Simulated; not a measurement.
SnSe$_{2}$ (CdI2 type, space group No. 164) is relaxed with the unnamed program at the r²SCAN+D4 level (PAW). What lattice parameters of the conventional cell result?

a = 3.829 Å, c = 6.285 Å.

Is it a metal or does it have a gap at this level?

A gap of 0.96 eV, indirect.

Measured, for comparison: gap (eV) 0.98 [indirect; temperature not stated; as given in Joseph M. Gonzalez, Ivan I. Oleynik, Physical review. B. (2016), arXiv:1609.04381] against 0.96; c (Å) 6.140 [temperature not stated; as given in Joseph M. Gonzalez, Ivan I. Oleynik, Physical review. B. (2016), arXiv:1609.04381] against 6.285. The calculation is for a static lattice.

Space group P-3m1 (CdI2 type). The cell was relaxed with r²SCAN+D4 under the symmetry of its start. Spin–orbit coupling is left out wherever it is not named.

Potentials: the later of the program's two PAW sets.
